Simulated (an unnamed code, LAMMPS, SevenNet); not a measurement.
How well does each level of theory give the elastic constant C44 of rock-salt BaO?

Reference value: 33.7 GPa (measured, temperature not stated, no zero-point or thermal correction; as tabulated in Oses et al. (2018), arXiv:1811.08464).

```tsv
level (code)	value (GPa)	cell (Å³/atom)	difference (%)
ionic model lewis1985b (shell model, LAMMPS)	57.8	20.94	+72
SevenNet-0	31.3	22.03	-7.1
LDA (unnamed code)	33.9	20.06	+0.6
PBE (unnamed code)	35.6	21.65	+5.6
Hartree–Fock (unnamed code)	41.0	22.38	+22
```

The ionic model is far too stiff in shear here. The reference's temperature isn't stated, so close values are not ranked against it.

The reference isn't brought to a static lattice, while the calculations are for one, so the differences are not the levels' errors alone. A static lattice is as a rule stiffer than a warm one, by over a tenth in soft solids.  Each level is taken at its own relaxed cell. The unnamed code's density-functional and Hartree–Fock values are scalar-relativistic unless marked +SOC, with PAW data made under PBE.

Empirical potentials (ionic model lewis1985b) are fitted to chosen data: where that held the value shown, agreement is built in, and what lay outside the fit can be far off. Machine-learned potentials (SevenNet-0) are trained on DFT data: a solid inside that data doesn't test how they carry over to new ones, though its elastic constants can still be off.

Differences are worked out from the printed values.

The unnamed code is an electronic-structure program.
